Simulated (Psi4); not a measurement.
# ClF (chlorine monofluoride): B3LYP/6-31G(d) (Cartesian functions)

What is the energy change on altering one bond length of ClF (chlorine monofluoride) at B3LYP/6-31G* (Cartesian functions)? Input form: a Python script.

The results are computed with Psi4 1.11.

5 further runs of the same task are left out: 4 that didn't finish, 1 set aside as unsound or not needed.

**Measured values to compare with.**

NIST CCCBDB quotes, for the gas: dipole moment 0.88 D.

The runs below are set against these values where they give the same quantity.

## (1) The molecule

The species is ClF (2 atoms), meant as a singlet with charge 0. SMILES: `FCl`. The coordinates come from a PBE0-D4/def2-TZVP relaxation.

Bond lengths: F1–Cl2 1.620 Å.

## (2) Energy and forces at B3LYP/6-31G(d) (Cartesian functions)

run.py reads:

```python
import psi4

psi4.set_memory('2200 MB')
psi4.set_num_threads(1)
psi4.core.set_output_file('output.dat', False)

mol = psi4.geometry("""
0 1
F      0.00000000     0.00000000     0.05912953
Cl     0.00000000     0.00000000     3.11986224
units au
symmetry c1
no_reorient
no_com
""")

psi4.set_options({
    'puream': False,
    'e_convergence': 1e-09,
    'd_convergence': 1e-08,
    'scf_type': 'pk',
    'dft_radial_points': 99,
    'dft_spherical_points': 590,
})

energy_value, wavefunction = psi4.gradient('b3lyp/6-31G*', molecule=mol, return_wfn=True)
print('gradient / Eh bohr^-1')
print(energy_value.np.round(6))
print(f'energy = {wavefunction.energy():.10f} Eh')
```

Started as:

```
$ python run.py
```

output.dat:

```text
[...]
  Running in c1 symmetry.
[...]
  Nuclear repulsion =   49.988030480453162
[...]
  Multiplicity = 1
[...]
  Nalpha       = 13
  Nbeta        = 13
[...]
    Number of basis functions: 34
[...]
   @RKS iter   1:  -559.92463171139582   -1.19394e-01   6.65454e-03 DIIS/ADIIS
[...]
   @RKS iter   9:  -559.94161895649984   -4.54747e-13   2.99932e-09 DIIS
[...]
    Orbital Energies [Eh]
    ---------------------
    Doubly Occupied:
       1A   -101.628577     2A    -24.744480     3A     -9.538791
       4A     -7.308924     5A     -7.290269     6A     -7.290269
       7A     -1.234390     8A     -0.829661     9A     -0.530102
      10A     -0.476339    11A     -0.476339    12A     -0.323408
      13A     -0.323408
[...]
  @RKS Final Energy:  -559.94161895649984
   => Energetics <=
    Nuclear Repulsion Energy =             49.9880304804531619
    One-Electron Energy =                -873.6639783445809826
    Two-Electron Energy =                 294.9090543781784959
    DFT Exchange-Correlation Energy =     -31.1747254705504346
    Empirical Dispersion Energy =           0.0000000000000000
    VV10 Nonlocal Energy =                  0.0000000000000000
    Total Energy =                       -559.9416189564998376
[...]
 Multipole Moments:
 ------------------------------------------------------------------------------------
     Multipole            Electronic (a.u.)      Nuclear  (a.u.)        Total (a.u.)
 ------------------------------------------------------------------------------------
 L = 1.  Multiply by 2.5417464519 to convert [e a0] to [Debye]
 Dipole X            :          0.0000000            0.0000000            0.0000000
 Dipole Y            :         -0.0000000            0.0000000           -0.0000000
 Dipole Z            :        -53.2195598           53.5698238            0.3502640
 Magnitude           :                                                    0.3502640
[...]
  -Total Gradient:
     Atom            X                  Y                   Z
    ------   -----------------  -----------------  -----------------
       1        0.000000000000    -0.000000000000     0.026811162744
       2       -0.000000000000     0.000000000000    -0.026808769984
[...]
```

Standard output:

```text
gradient / Eh bohr^-1
[[ 0.       -0.        0.026811]
 [-0.        0.       -0.026809]]
energy = -559.9416189565 Eh
```

Wall time 8.4 s (1 thread of Intel Xeon at 2.50GHz (Skylake/Cascade Lake), shared host); peak memory 0.31 GiB.

## (3) The distorted shape at the same level

calc.py reads:

```python
import psi4

psi4.set_memory('2200 MB')
psi4.set_num_threads(1)
psi4.set_output_file('run.log', False)

mol = psi4.geometry("""
F      0.00000000     0.00000000    -0.85914509
Cl     0.00000000     0.00000000     3.11986224
units bohr
symmetry c1
""")

psi4.set_options({
    'basis': '6-31G*',
    'puream': False,
    'e_convergence': 1e-09,
    'd_convergence': 1e-08,
    'scf_type': 'pk',
    'dft_radial_points': 99,
    'dft_spherical_points': 590,
})

result, w = psi4.gradient('B3LYP', return_wfn=True)
psi4.oeprop(w, 'WIBERG_LOWDIN_INDICES', 'DIPOLE', 'LOWDIN_CHARGES')
print('gradient / Eh bohr^-1')
print(result.np.round(6))
print(f'energy = {w.energy():.10f} Eh')
```

Started as:

```
$ python calc.py
```

run.log:

```text
[...]
  Running in c1 symmetry.
[...]
  Nuclear repulsion =   38.451801494922101
[...]
  Multiplicity = 1
[...]
  Nalpha       = 13
  Nbeta        = 13
[...]
    Number of basis functions: 34
[...]
   @RKS iter   1:  -559.84796904547261   -3.60214e-01   9.47175e-03 ADIIS/DIIS
[...]
   @RKS iter  10:  -559.89386441258614   -8.07177e-12   5.22517e-09 DIIS
[...]
    Orbital Energies [Eh]
    ---------------------
    Doubly Occupied:
       1A   -101.647220     2A    -24.744829     3A     -9.555293
       4A     -7.325529     5A     -7.307121     6A     -7.307121
       7A     -1.147725     8A     -0.851401     9A     -0.462704
      10A     -0.418708    11A     -0.418708    12A     -0.361857
      13A     -0.361857
[...]
  @RKS Final Energy:  -559.89386441258614
   => Energetics <=
    Nuclear Repulsion Energy =             38.4518014949221012
    One-Electron Energy =                -850.7366702672056817
    Two-Electron Energy =                 283.4570444964455191
    DFT Exchange-Correlation Energy =     -31.0660401367479935
    Empirical Dispersion Energy =           0.0000000000000000
    VV10 Nonlocal Energy =                  0.0000000000000000
    Total Energy =                       -559.8938644125861401
[...]
  -Total Gradient:
     Atom            X                  Y                   Z
    ------   -----------------  -----------------  -----------------
       1        0.000000000000    -0.000000000000    -0.079477640970
       2        0.000000000000     0.000000000000     0.079477816879
[...]
 Multipole Moments:
 ------------------------------------------------------------------------------------
     Multipole            Electronic (a.u.)      Nuclear  (a.u.)        Total (a.u.)
 ------------------------------------------------------------------------------------
 L = 1.  Multiply by 2.5417464519 to convert [e a0] to [Debye]
 Dipole X            :         -0.0000000            0.0000000           -0.0000000
 Dipole Y            :         -0.0000000            0.0000000           -0.0000000
 Dipole Z            :         -0.0391490            0.6085072            0.5693582
 Magnitude           :                                                    0.5693582
[...]
```

On the terminal:

```text
gradient / Eh bohr^-1
[[ 0.       -0.       -0.079478]
 [ 0.        0.        0.079478]]
energy = -559.8938644126 Eh
```

It took 9 s on 1 thread of Intel Xeon at 2.50GHz (Skylake/Cascade Lake), shared host; peak memory 0.3 GiB.

## (4) Summary of results

At B3LYP/6-31G* (Cartesian functions):

| quantity | value |
| --- | --- |
| first shape: total energy | -559.94162 Eh |
| first shape: dipole moment | 0.89 D |
| first shape: HOMO energy | -8.80 eV |
| first shape: LUMO energy | -2.82 eV |
| first shape: HOMO–LUMO gap | 5.98 eV |
| first shape: largest force on an atom | 1.379 eV/Å |
| distorted shape: total energy | -559.89386 Eh |
| distorted shape: dipole moment | 1.45 D |
| distorted shape: HOMO energy | -9.85 eV |
| distorted shape: LUMO energy | -6.66 eV |
| distorted shape: HOMO–LUMO gap | 3.19 eV |
| distorted shape: largest force on an atom | 4.087 eV/Å |
| energy change with the F1–Cl2 bond stretched from 1.620 to 2.106 Å | 1.299 eV |

In words: With the F1–Cl2 bond stretched from 1.620 to 2.106 Å the energy rises by 1.30 eV (30 kcal/mol). The first shape isn't relaxed at this level, so the change isn't measured from a minimum. The largest force (first shape) is 1.38 eV/Å: the shape isn't a stationary point for this species at this level. The measured dipole moment is 0.88 D (NIST CCCBDB); the computed value is 0.01 D (1.2 %) too high.
